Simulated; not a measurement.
**CH₄NO₂P: one molecule under many settings**

How do the results and run time of CH₄NO₂P respond when the settings are drawn wide?

The runs use an electronic-structure code, Gaussian basis; the settings change from run to run.

### 1 The relaxed structure

An earlier PBE0-D4 in a triple-zeta def2 set relaxation fixed the geometry.

SMILES `OC(O)=NP`, 9 atoms, charge 0, spin multiplicity 1.

Atoms are counted from 1 here; the program's logs count them from 0.

Bond lengths: O1–C2 1.326 Å, O1–H6 0.975 Å, C2–O3 1.326 Å, C2–N4 1.276 Å, O3–H7 0.966 Å, N4–P5 1.711 Å, P5–H8 1.418 Å, P5–H9 1.418 Å. Angles: C2–O1–H6 107.1°, O1–C2–O3 109.4°, O1–C2–N4 129.4°, O3–C2–N4 121.2°, C2–O3–H7 105.7°, C2–N4–P5 116.4°, N4–P5–H8 99.5°, N4–P5–H9 99.5°, H8–P5–H9 93.8°.

### 2 B2GP-PLYP/cc-pVTZ

This run has unrestricted orbitals.

Input file in.yaml:

```yaml
crystal:
  periodic: [false, false, false]
  atoms:
    - {symbol: O, position_ang: [-0.055135, 1.750241, 0.132765]}
    - {symbol: C, position_ang: [0.594966, 0.622434, 0.383658]}
    - {symbol: O, position_ang: [1.718053, 0.895452, 1.033359]}
    - {symbol: N, position_ang: [0.276927, -0.578239, 0.090364]}
    - {symbol: P, position_ang: [-1.198512, -0.790741, -0.749058]}
    - {symbol: H, position_ang: [-0.871238, 1.510947, -0.343575]}
    - {symbol: H, position_ang: [2.145059, 0.042672, 1.187239]}
    - {symbol: H, position_ang: [-0.759893, -1.662682, -1.778281]}
    - {symbol: H, position_ang: [-1.761728, -1.836485, 0.026328]}
basis:
  gaussian: {orbitals: cc-pVTZ}
magnetization: {spin_polarized: true, initial_magnetization: 0}
hamiltonian: {xc: {name: B2GP-PLYP}}
```

Run with:

```console
$ dft run in.yaml --threads 2 --pin off --events-out ev --progress --plain --max-ram 4352MiB
```

The log of the run:

```text
Functional definition: B2GP-PLYP
  name "B2GP-PLYP"
  cite "Karton, Tarnopolsky, Lamère, Schatz & Martin, J. Phys. Chem. A 112, 12868 (2008) doi:10.1021/jp801805p"
  cite "Becke, Phys. Rev. A 38, 3098 (1988) doi:10.1103/PhysRevA.38.3098"
  cite "Lee, Yang & Parr, Phys. Rev. B 37, 785 (1988) doi:10.1103/PhysRevB.37.785"
  parameter a = 0.65
  parameter c = 0.36
  exchange = (1 - a)*b88_x + a*exact_x
  correlation = (1 - c)*lyp_c + c*(mp2_os + mp2_ss)
1239 factors; integrals over basis functions are off by at most 8.0e-4 eV
mean field evaluation 1: about -15951.3987 eV, gradient 3.7e1 eV
mean field evaluation 2: about -15951.6227 eV, gradient 3.7e1 eV
mean field evaluation 4: about -15956.2575 eV, gradient 2.6e0 eV
mean field evaluation 8: about -15956.2959 eV, gradient 2.8e-1 eV
mean field evaluation 16: about -15956.2964 eV, gradient 3.5e-4 eV
mean field -15956.29641229 eV, -586.3830775853 hartree, gradient 4.5e-6 eV, S^2 0.000000; 0 other end points of the search recorded, 0 dependent functions left out
9 core orbitals not correlated: weight in the atoms' cores, before any rotation towards them, 1.000 or more for the frozen orbitals, at most 0.000 for the correlated occupied ones
reference -15956.29652593 eV, -586.3830817616 hartree; 15, 15 occupied and 186, 186 virtual orbitals, 1239 factors
second order -30.83471392 eV of doubles, -0.00000000 eV of singles
Total energy: -15967.39702294 eV, -586.7910175026 hartree
```

Wall time 12 s (2 threads of Arm Neoverse V1, shared host); peak memory 0.61 GiB.

⟨S²⟩ 0.000.

### 3 B3LYP/6-31++G**

Set apart from the defaults: D3(BJ) dispersion, high accuracy.

in.yaml, as its differences from that of step 2:

```diff
@@ -13,4 +13,5 @@
 basis:
-  gaussian: {orbitals: cc-pVTZ}
-magnetization: {spin_polarized: true, initial_magnetization: 0}
-hamiltonian: {xc: {name: B2GP-PLYP}}
+  gaussian: {orbitals: "6-31++G**"}
+hamiltonian: {xc: {name: B3LYP}, dispersion: d3bj}
+accuracy: high
+output: {forces: true}
```

Same command.

The log of the run, shortened:

```text
Functional definition: B3LYP
  name "B3LYP"
  cite "Stephens, Devlin, Chabalowski & Frisch, J. Phys. Chem. 98, 11623 (1994) doi:10.1021/j100096a001"
  cite "Becke, Phys. Rev. A 38, 3098 (1988) doi:10.1103/PhysRevA.38.3098"
  cite "Lee, Yang & Parr, Phys. Rev. B 37, 785 (1988) doi:10.1103/PhysRevB.37.785"
  cite "Vosko, Wilk & Nusair, Can. J. Phys. 58, 1200 (1980) doi:10.1139/p80-159"
[...]
2580 factors; integrals over basis functions are off by at most 4.1e-9 eV
[...]
mean field -15975.08975120 eV, -587.0737200519 hartree, gradient 1.3e-8 eV, S^2 0.000000; 0 other end points of the search recorded, 0 dependent functions left out
[...]
reference -15975.08979597 eV, -587.0737216973 hartree; 24, 24 occupied and 99, 99 virtual orbitals, 2580 factors
Total energy: -15975.41186906 eV, -587.0855576649 hartree
Atom 0 at    -0.055135     1.750241     0.132765 Å, force    -0.245903     0.561815    -0.081946 eV/Å
Atom 1 at     0.594966     0.622434     0.383658 Å, force     0.152884    -0.007711     0.084449 eV/Å
Atom 2 at     1.718053     0.895452     1.033359 Å, force     0.425295     0.260975     0.261244 eV/Å
Atom 3 at     0.276927    -0.578239     0.090364 Å, force     0.307694    -0.464586     0.125543 eV/Å
Atom 4 at    -1.198512    -0.790741    -0.749058 Å, force    -0.614005    -0.222770    -0.362378 eV/Å
Atom 5 at    -0.871238     1.510947    -0.343575 Å, force    -0.179969     0.098804    -0.090295 eV/Å
Atom 6 at     2.145059     0.042672     1.187239 Å, force     0.173101    -0.184587     0.078124 eV/Å
Atom 7 at    -0.759893    -1.662682    -1.778281 Å, force     0.020449    -0.015675    -0.061619 eV/Å
Atom 8 at    -1.761728    -1.836485     0.026328 Å, force    -0.039547    -0.026263     0.046879 eV/Å
Dipole moment:    -0.118201    -0.229607    -0.087874 e Å
```

It took 12 s on 2 threads of Arm Neoverse V1, shared host; peak memory 0.54 GiB.

Largest force 0.747 eV/Å, dipole 1.31 D.

### 4 SPW92/cc-pVTZ

in.yaml, as its differences from that of step 3:

```diff
@@ -13,5 +13,4 @@
 basis:
-  gaussian: {orbitals: "6-31++G**"}
-hamiltonian: {xc: {name: B3LYP}, dispersion: d3bj}
-accuracy: high
+  gaussian: {orbitals: cc-pVTZ}
+hamiltonian: {xc: {name: SPW92}}
 output: {forces: true}
```

Launched as before.

The log of the run, shortened:

```text
Functional definition: SPW92
  name "SPW92"
  cite "Dirac, Proc. Camb. Phil. Soc. 26, 376 (1930) doi:10.1017/S0305004100016108"
  cite "Slater, Phys. Rev. 81, 385 (1951) doi:10.1103/PhysRev.81.385"
  cite "Perdew & Wang, Phys. Rev. B 45, 13244 (1992) doi:10.1103/PhysRevB.45.13244"
[...]
1178 factors; their error is unknown
[...]
mean field -15892.87853771 eV, -584.0525136809 hartree, gradient 2.3e-5 eV, S^2 0.000000; 0 other end points of the search recorded, 0 dependent functions left out
[...]
reference -15892.87857154 eV, -584.0525149242 hartree; 24, 24 occupied and 186, 186 virtual orbitals, 1178 factors
Total energy: -15892.87857154 eV, -584.0525149242 hartree
Atom 0 at    -0.055135     1.750241     0.132765 Å, force     0.597561     0.173940     0.348392 eV/Å
Atom 1 at     0.594966     0.622434     0.383658 Å, force     0.009400     0.181893     0.023325 eV/Å
Atom 2 at     1.718053     0.895452     1.033359 Å, force    -0.281469     0.609062    -0.097015 eV/Å
Atom 3 at     0.276927    -0.578239     0.090364 Å, force     0.082671    -0.229179     0.023593 eV/Å
Atom 4 at    -1.198512    -0.790741    -0.749058 Å, force    -0.037968     0.597584     0.036665 eV/Å
Atom 5 at    -0.871238     1.510947    -0.343575 Å, force    -0.613831    -0.264399    -0.366473 eV/Å
Atom 6 at     2.145059     0.042672     1.187239 Å, force     0.248155    -0.607930     0.078553 eV/Å
Atom 7 at    -0.759893    -1.662682    -1.778281 Å, force     0.094805    -0.213575    -0.198568 eV/Å
Atom 8 at    -1.761728    -1.836485     0.026328 Å, force    -0.099324    -0.247396     0.151528 eV/Å
Dipole moment:    -0.055679    -0.190432    -0.049368 e Å
```

Run time: 2.4 s. Hardware: 2 threads of Arm Neoverse V1, shared host.

Largest force 0.762 eV/Å, dipole 0.98 D.

### 5 B3LYP/def2-mTZVPP

Options: D4 dispersion, the search for lower states set to light.

in.yaml, as its differences from that of step 4:

```diff
@@ -13,4 +13,5 @@
 basis:
-  gaussian: {orbitals: cc-pVTZ}
-hamiltonian: {xc: {name: SPW92}}
+  gaussian: {orbitals: def2-mTZVPP}
+hamiltonian: {xc: {name: B3LYP}, dispersion: d4}
+scf: {lower_state_search: light}
 output: {forces: true}
```

Launched as before.

The log of the run, shortened:

```text
Functional definition: B3LYP
  name "B3LYP"
  cite "Stephens, Devlin, Chabalowski & Frisch, J. Phys. Chem. 98, 11623 (1994) doi:10.1021/j100096a001"
  cite "Becke, Phys. Rev. A 38, 3098 (1988) doi:10.1103/PhysRevA.38.3098"
  cite "Lee, Yang & Parr, Phys. Rev. B 37, 785 (1988) doi:10.1103/PhysRevB.37.785"
  cite "Vosko, Wilk & Nusair, Can. J. Phys. 58, 1200 (1980) doi:10.1139/p80-159"
[...]
1122 factors; their error is unknown
[...]
mean field -15978.02115421 eV, -587.1814471254 hartree, gradient 3.3e-5 eV, S^2 0.000000; 0 other end points of the search recorded, 0 dependent functions left out
[...]
reference -15978.02138970 eV, -587.1814557798 hartree; 24, 24 occupied and 114, 114 virtual orbitals, 1122 factors
Total energy: -15978.32032491 eV, -587.1924414459 hartree
Atom 0 at    -0.055135     1.750241     0.132765 Å, force    -0.195368     0.428007    -0.066969 eV/Å
Atom 1 at     0.594966     0.622434     0.383658 Å, force    -0.015217    -0.369062    -0.043980 eV/Å
Atom 2 at     1.718053     0.895452     1.033359 Å, force     0.372565     0.191068     0.225174 eV/Å
Atom 3 at     0.276927    -0.578239     0.090364 Å, force     0.383024    -0.007960     0.211799 eV/Å
Atom 4 at    -1.198512    -0.790741    -0.749058 Å, force    -0.547355    -0.198085    -0.322964 eV/Å
Atom 5 at    -0.871238     1.510947    -0.343575 Å, force    -0.120380     0.086733    -0.058370 eV/Å
Atom 6 at     2.145059     0.042672     1.187239 Å, force     0.124915    -0.114153     0.058252 eV/Å
Atom 7 at    -0.759893    -1.662682    -1.778281 Å, force     0.012788    -0.005787    -0.026701 eV/Å
Atom 8 at    -1.761728    -1.836485     0.026328 Å, force    -0.014972    -0.010761     0.023759 eV/Å
Dipole moment:    -0.074219    -0.193376    -0.059943 e Å
```

Wall time 3.4 s (2 threads of Arm Neoverse V1, shared host); peak memory 0.31 GiB.

Largest force 0.666 eV/Å, dipole 1.04 D.

### 6 RPBE/6-31G

Options: atoms shaken by 0.15 Å.

Input file in.yaml:

```yaml
crystal:
  periodic: [false, false, false]
  atoms:
    - {symbol: O, position_ang: [-0.253160, 1.948750, 0.119930]}
    - {symbol: C, position_ang: [0.664000, 0.635046, 0.462699]}
    - {symbol: O, position_ang: [1.826839, 0.961213, 1.125643]}
    - {symbol: N, position_ang: [0.261369, -0.596919, 0.088686]}
    - {symbol: P, position_ang: [-0.970070, -0.926551, -0.514750]}
    - {symbol: H, position_ang: [-0.950298, 1.823174, -0.227860]}
    - {symbol: H, position_ang: [2.430113, 0.051612, 1.267409]}
    - {symbol: H, position_ang: [-0.738673, -1.619142, -1.724577]}
    - {symbol: H, position_ang: [-1.924555, -1.587875, -0.011415]}
basis:
  gaussian: {orbitals: 6-31G}
hamiltonian: {xc: {name: RPBE}}
```

Launched as before.

The log of the run:

```text
Functional definition: RPBE
  name "RPBE"
  cite "Hammer, Hansen & Nørskov, Phys. Rev. B 59, 7413 (1999) doi:10.1103/PhysRevB.59.7413"
  cite "Perdew, Burke & Ernzerhof, Phys. Rev. Lett. 77, 3865 (1996) doi:10.1103/PhysRevLett.77.3865"
  parameter kappa = 0.804
  parameter beta = 0.06672455060314922
  exchange = rpbe_x(kappa = kappa, mu = beta*pi^2/3)
  correlation = pbe_c(beta = beta)
677 factors; integrals over basis functions are off by at most 5.5e-4 eV
mean field evaluation 1: about -15949.9325 eV, gradient 7.9e1 eV
mean field evaluation 2: about -15870.6778 eV, gradient 1.8e2 eV
mean field evaluation 4: about -15961.5324 eV, gradient 1.8e1 eV
mean field evaluation 8: about -15962.3141 eV, gradient 1.9e-1 eV
mean field evaluation 16: about -15962.2927 eV, gradient 1.9e-4 eV
mean field -15962.29270899 eV, -586.6034374249 hartree, gradient 3.5e-5 eV, S^2 0.000000; 0 other end points of the search recorded, 0 dependent functions left out
reference -15962.29273599 eV, -586.6034384169 hartree; 24, 24 occupied and 33, 33 virtual orbitals, 677 factors
Total energy: -15962.29273599 eV, -586.6034384169 hartree
```

Run time: 0.95 s. Hardware: 2 threads of Arm Neoverse V1, shared host.

### 7 PBE0-DH/cc-pVTZ-DK

Options: high accuracy.

Input file in.yaml:

```yaml
crystal:
  periodic: [false, false, false]
  atoms:
    - {symbol: O, position_ang: [-0.055135, 1.750241, 0.132765]}
    - {symbol: C, position_ang: [0.594966, 0.622434, 0.383658]}
    - {symbol: O, position_ang: [1.718053, 0.895452, 1.033359]}
    - {symbol: N, position_ang: [0.276927, -0.578239, 0.090364]}
    - {symbol: P, position_ang: [-1.198512, -0.790741, -0.749058]}
    - {symbol: H, position_ang: [-0.871238, 1.510947, -0.343575]}
    - {symbol: H, position_ang: [2.145059, 0.042672, 1.187239]}
    - {symbol: H, position_ang: [-0.759893, -1.662682, -1.778281]}
    - {symbol: H, position_ang: [-1.761728, -1.836485, 0.026328]}
basis:
  gaussian: {orbitals: cc-pVTZ-DK}
hamiltonian: {xc: {name: PBE0-DH}}
accuracy: high
```

The command is unchanged.

The log of the run, shortened:

```text
Functional definition: PBE0-DH
  name "PBE0-DH"
  cite "Brémond & Adamo, J. Chem. Phys. 135, 024106 (2011) doi:10.1063/1.3604569"
  cite "Perdew, Burke & Ernzerhof, Phys. Rev. Lett. 77, 3865 (1996) doi:10.1103/PhysRevLett.77.3865"
[...]
3809 factors; integrals over basis functions are off by at most 7.5e-9 eV
[...]
mean field -15988.65573611 eV, -587.5722608018 hartree, gradient 3.8e-8 eV, S^2 0.000000; 0 other end points of the search recorded, 0 dependent functions left out
9 core orbitals not correlated: weight in the atoms' cores, before any rotation towards them, 1.000 or more for the frozen orbitals, at most 0.000 for the correlated occupied ones
reference -15988.65573782 eV, -587.5722608648 hartree; 15, 15 occupied and 186, 186 virtual orbitals, 3809 factors
second order -32.88049338 eV of doubles, -0.00000000 eV of singles
Total energy: -15992.76579949 eV, -587.7233028454 hartree
Relativity: scalar
```

It took 29 s on 2 threads of Arm Neoverse V1, shared host; peak memory 1.2 GiB.

### 8 PBE0-DH/def2-mTZVPP

This run has unrestricted orbitals, relativity set to scalar.

in.yaml, as its differences from that of step 7:

```diff
@@ -13,4 +13,4 @@
 basis:
-  gaussian: {orbitals: cc-pVTZ-DK}
-hamiltonian: {xc: {name: PBE0-DH}}
-accuracy: high
+  gaussian: {orbitals: def2-mTZVPP}
+magnetization: {spin_polarized: true, initial_magnetization: 0}
+hamiltonian: {xc: {name: PBE0-DH}, pseudopotentials: {relativity: scalar}}
```

Same command.

The log of the run, shortened:

```text
Functional definition: PBE0-DH
  name "PBE0-DH"
  cite "Brémond & Adamo, J. Chem. Phys. 135, 024106 (2011) doi:10.1063/1.3604569"
  cite "Perdew, Burke & Ernzerhof, Phys. Rev. Lett. 77, 3865 (1996) doi:10.1103/PhysRevLett.77.3865"
[...]
1267 factors; integrals over basis functions are off by at most 1.1e-3 eV
[...]
mean field -15985.71226437 eV, -587.4640902108 hartree, gradient 6.0e-6 eV, S^2 0.000000; 0 other end points of the search recorded, 0 dependent functions left out
9 core orbitals not correlated: weight in the atoms' cores, before any rotation towards them, 1.000 or more for the frozen orbitals, at most 0.000 for the correlated occupied ones
reference -15985.71227999 eV, -587.4640907845 hartree; 15, 15 occupied and 114, 114 virtual orbitals, 1267 factors
second order -28.95646089 eV of doubles, -0.00000000 eV of singles
Total energy: -15989.33183760 eV, -587.5971070733 hartree
Relativity: scalar
```

Wall time 7 s (2 threads of Arm Neoverse V1, shared host); peak memory 0.38 GiB.

⟨S²⟩ 0.000.

### 9 LC-wPBE/def2-TZVP

in.yaml, as its differences from that of step 8:

```diff
@@ -13,4 +13,3 @@
 basis:
-  gaussian: {orbitals: def2-mTZVPP}
-magnetization: {spin_polarized: true, initial_magnetization: 0}
-hamiltonian: {xc: {name: PBE0-DH}, pseudopotentials: {relativity: scalar}}
+  gaussian: {orbitals: def2-TZVP}
+hamiltonian: {xc: {name: LC-wPBE}}
```

Launched as before.

The log of the run, shortened:

```text
Functional definition: LC-wPBE
  name "LC-wPBE"
  cite "Vydrov & Scuseria, J. Chem. Phys. 125, 234109 (2006) doi:10.1063/1.2409292"
  cite "Heyd & Scuseria, J. Chem. Phys. 120, 7274 (2004) doi:10.1063/1.1668634"
  cite "Ernzerhof & Perdew, J. Chem. Phys. 109, 3313 (1998) doi:10.1063/1.476928"
  cite "Perdew, Burke & Ernzerhof, Phys. Rev. Lett. 77, 3865 (1996) doi:10.1103/PhysRevLett.77.3865"
  parent pbe
[...]
1083 factors; their error is unknown
327 factors; integrals over basis functions are off by at most 1.8e-5 eV
[...]
mean field -15971.09251523 eV, -586.9268243395 hartree, gradient 3.7e-5 eV, S^2 0.000000; 0 other end points of the search recorded, 0 dependent functions left out
reference -15971.09251524 eV, -586.9268243397 hartree; 24, 24 occupied and 161, 161 virtual orbitals, 1083 factors
Total energy: -15971.09251524 eV, -586.9268243397 hartree
```

Wall time 3.2 s (2 threads of Arm Neoverse V1, shared host); peak memory 0.27 GiB.

### 10 All runs side by side

```
              level  charge  multiplicity  geometry  functions  energy (eV)    time
  B2GP-PLYP/cc-pVTZ       0             1   relaxed        210   -15967.397    12 s
    B3LYP/6-31++G**       0             1   relaxed        123   -15975.412    12 s
      SPW92/cc-pVTZ       0             1   relaxed        210   -15892.879   2.4 s
  B3LYP/def2-mTZVPP       0             1   relaxed        138   -15978.320   3.4 s
         RPBE/6-31G       0             1    shaken         57   -15962.293  0.95 s
 PBE0-DH/cc-pVTZ-DK       0             1   relaxed        210   -15992.766    29 s
PBE0-DH/def2-mTZVPP       0             1   relaxed        138   -15989.332     7 s
  LC-wPBE/def2-TZVP       0             1   relaxed        185   -15971.093   3.2 s
```

### 11 Outcome

| quantity | value |
| --- | --- |
| runs | 8 |
| quickest | RPBE/6-31G, 0.95 s |
| slowest | PBE0-DH/cc-pVTZ-DK, 29 s |
| spread of total energies, same state and geometry | 99.9 eV |
| dipole, same state and geometry | 0.98 to 1.31 D |

PBE0-DH/cc-pVTZ-DK took 30 times as long as RPBE/6-31G. The jobs differ in tasks and options as well as level. The totals spread over 100 eV; they can't be compared across methods or bases. Some of these runs are scalar-relativistic and others not, which shifts the totals of all-electron atoms past neon by eV; core potentials, where a basis has them, take the core out of the total altogether. At the PBE0-D4/def2-TZVP geometry and in the same state, runs without warnings or point charges leave forces up to 0.76 eV/Å (SPW92/cc-pVTZ). At that geometry and state the dipole changes by 33 % between the lowest and highest value.
